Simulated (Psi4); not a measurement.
**HF/aug-cc-pVDZ run of CH2F2 (difluoromethane)**

Aim: the vertical electron affinity of CH2F2 (difluoromethane) at HF/aug-cc-pVDZ, from 2 runs. 

The results are computed with Psi4 1.11.

2 further runs of the same task are left out: 2 set aside as unsound or not needed.

**The experiment to reproduce.**

NIST CCCBDB quotes, for the gas: dipole moment 1.97 D.

How close the calculation comes is told below.

## Step 1: Starting point

The species is CH2F2 (5 atoms), meant as a singlet with charge 0. SMILES: `FCF`. The coordinates come from a PBE0-D4/def2-TZVP relaxation.

Bond lengths: F1–C2 1.351 Å, C2–F3 1.351 Å, C2–H4 1.093 Å, C2–H5 1.094 Å. Angles: F1–C2–F3 108.6°, F1–C2–H4 108.8°, F1–C2–H5 108.8°, F3–C2–H4 108.8°, F3–C2–H5 108.8°, H4–C2–H5 113.0°.

## Step 2: The energy at HF/aug-cc-pVDZ

File calc.dat:

```
memory 1600 mb

molecule m {
  0 1
  F     -1.073300     0.191200     0.698300
  C      0.010100    -0.016900    -0.082300
  F      1.090500    -0.179200     0.713200
  H     -0.142700    -0.932900    -0.659500
  H      0.165300     0.864200    -0.711100
  symmetry c1
  no_reorient
  no_com
}

set {
  basis         aug-cc-pVDZ
  puream        true
  e_convergence 1e-09
  d_convergence 1e-08
  scf_type      pk
}

e, wfn = energy("scf", return_wfn=True)
oeprop(wfn, "MULLIKEN_CHARGES", "DIPOLE", "MAYER_INDICES", title="SCF")
print_variables()
```

On the command line:

```console
$ psi4 -n 1 calc.dat calc.out
```

calc.out:

```text
[...]
  Running in c1 symmetry.
[...]
  Nuclear repulsion =   77.468210530799936
[...]
  Multiplicity = 1
[...]
  Nalpha       = 13
  Nbeta        = 13
[...]
    Number of basis functions: 87
[...]
   @RHF iter   1:  -237.88705707917404   -5.88432e-01   3.73285e-03 DIIS/ADIIS
[...]
   @RHF iter  10:  -237.93175299265209   -1.30740e-12   3.02964e-09 DIIS
[...]
    Orbital Energies [Eh]
    ---------------------
    Doubly Occupied:
       1A    -26.326360     2A    -26.326343     3A    -11.417547
       4A     -1.671103     5A     -1.609805     6A     -0.974338
       7A     -0.781184     8A     -0.773997     9A     -0.760394
      10A     -0.669203    11A     -0.634543    12A     -0.622453
      13A     -0.535212
[...]
  @RHF Final Energy:  -237.93175299265209
   => Energetics <=
    Nuclear Repulsion Energy =             77.4682105307999365
    One-Electron Energy =                -484.5949611309413285
    Two-Electron Energy =                 169.1949976074893129
    Total Energy =                       -237.9317529926520933
[...]
 Multipole Moments:
 ------------------------------------------------------------------------------------
     Multipole            Electronic (a.u.)      Nuclear  (a.u.)        Total (a.u.)
 ------------------------------------------------------------------------------------
 L = 1.  Multiply by 2.5417464519 to convert [e a0] to [Debye]
 Dipole X            :         -0.4481403            0.4497548            0.0016145
 Dipole Y            :          0.0924515           -0.1173520           -0.0249005
 Dipole Z            :        -21.3390725           20.4829304           -0.8561420
 Magnitude           :                                                    0.8565056
[...]
  Mulliken Charges: (a.u.)
   Center  Symbol    Alpha    Beta     Spin     Total
       1     F     4.76462  4.76462  0.00000 -0.52924
       2     C     2.33432  2.33432  0.00000  1.33136
       3     F     4.76463  4.76463  0.00000 -0.52926
       4     H     0.56828  0.56828  0.00000 -0.13656
       5     H     0.56815  0.56815  0.00000 -0.13630
   Total alpha = 13.00000, Total beta = 13.00000, Total charge = -0.00000
  Mayer Bond Indices:
[...]
```

It took 5.1 s on 1 thread of Intel Xeon Platinum 8259CL at 2.50GHz (Skylake/Cascade Lake), shared host; peak memory 0.31 GiB.

## Step 3: The doublet anion at the same level

File ch2f2.xyz:

```xyz
5
CH2F2
F     -1.073300     0.191200     0.698300
C      0.010100    -0.016900    -0.082300
F      1.090500    -0.179200     0.713200
H     -0.142700    -0.932900    -0.659500
H      0.165300     0.864200    -0.711100
```

File job.py:

```python
import psi4

psi4.set_memory(1600000000)
psi4.set_num_threads(1)
psi4.set_output_file('run.log', False)

with open('ch2f2.xyz') as f:
    atoms = ''.join(f.readlines()[2:])
m = psi4.geometry('-1 2\n' + atoms + 'symmetry c1')

options = {'basis': 'aug-cc-pVDZ', 'reference': 'uhf', 'puream': True, 'e_convergence': 1e-09, 'd_convergence': 1e-08, 'scf_type': 'pk', 'maxiter': 100}
psi4.set_options(options)

E, wfn = psi4.energy("hf", molecule=m, return_wfn=True)
psi4.oeprop(wfn, "MULLIKEN_CHARGES", "QUADRUPOLE", "LOWDIN_CHARGES")
print(f'hf energy: {E:.10f} Eh')
```

On the command line:

```console
$ python job.py
```

run.log, shortened:

```text
[...]
  Running in c1 symmetry.
[...]
  Nuclear repulsion =   77.468210530799951
[...]
  Multiplicity = 2
[...]
  Nalpha       = 14
  Nbeta        = 13
[...]
    Number of basis functions: 87
[...]
   @UHF iter   1:  -237.83628869080866   -5.37663e-01   3.63521e-03 DIIS/ADIIS
[...]
   @UHF iter  14:  -237.89822954707643   -4.23483e-12   6.03620e-09 DIIS
[...]
   @S^2 Observed:                7.501339178E-01
[...]
  @UHF Final Energy:  -237.89822954707643
   => Energetics <=
    Nuclear Repulsion Energy =             77.4682105307999507
    One-Electron Energy =                -488.1650310049749351
    Two-Electron Energy =                 172.7985909270985303
    Total Energy =                       -237.8982295470764257
  UHF NO Occupations:
  HONO-2 :   12  A 1.9999761
  HONO-1 :   13  A 1.9999616
[...]
 Multipole Moments:
 ------------------------------------------------------------------------------------
     Multipole            Electronic (a.u.)      Nuclear  (a.u.)        Total (a.u.)
 ------------------------------------------------------------------------------------
 L = 1.  Multiply by 2.5417464519 to convert [e a0] to [Debye]
 Dipole X            :         -0.0109376            0.0050676           -0.0058700
 Dipole Y            :          0.1652002           -0.0757344            0.0894658
 Dipole Z            :          5.6779535           -2.6109082            3.0670453
 Magnitude           :                                                    3.0683555
 L = 2.  Multiply by 1.3450342976 to convert [e a0^2] to [Debye ang]
 Quadrupole XX       :       -104.6183059           75.4087096          -29.2095963
 Quadrupole XY       :         10.9178168          -11.8922736           -0.9744567
[...]
  Mulliken Charges: (a.u.)
   Center  Symbol    Alpha    Beta     Spin     Total
       1     F     4.84698  4.77220  0.07479 -0.61918
       2     C     0.53654  2.32275 -1.78622  3.14071
       3     F     4.84699  4.77220  0.07479 -0.61919
       4     H     1.88507  0.56649  1.31858 -1.45155
       5     H     1.88442  0.56636  1.31806 -1.45078
   Total alpha = 14.00000, Total beta = 13.00000, Total charge = -1.00000
  Lowdin Charges: (a.u.)
   Center  Symbol    Alpha    Beta     Spin     Total
       1     F     4.50661  4.50254  0.00406 -0.00915
[...]
```

Standard output:

```text
hf energy: -237.8982295471 Eh
```

Run time: 5.7 s. Hardware: 1 thread of Intel Xeon Platinum 8259CL at 2.50GHz (Skylake/Cascade Lake), shared host; peak memory 0.32 GiB.

## Step 4: Summary of results

Level: HF/aug-cc-pVDZ.

```
                                         quantity          value
                      singlet CH2F2: total energy  -237.93175 Eh
                     singlet CH2F2: dipole moment         2.18 D
                       singlet CH2F2: HOMO energy      -14.56 eV
                       singlet CH2F2: LUMO energy        0.93 eV
                     singlet CH2F2: HOMO–LUMO gap       15.50 eV
                      doublet anion: total energy  -237.89823 Eh
doublet anion: HOMO energy (highest over α and β)        0.89 eV
 doublet anion: LUMO energy (lowest over α and β)        3.89 eV
                              doublet anion: ⟨S²⟩          0.750
vertical electron affinity (to the doublet anion)      -0.912 eV
```

In words: The anion lies 0.91 eV (88.0 kJ/mol) above the neutral: the electron isn't bound at this level, and such a value depends on the basis. Hartree–Fock misses the correlation that binds many anions. At HF/aug-cc-pVDZ: Experiment gives 1.97 D for the dipole moment (NIST CCCBDB), so the computed value is 0.21 D (11 %) too high. The HOMO (doublet anion) lies at positive energy, 0.89 eV: the electron is unbound at this level or held by a compact basis; values depend on the basis.
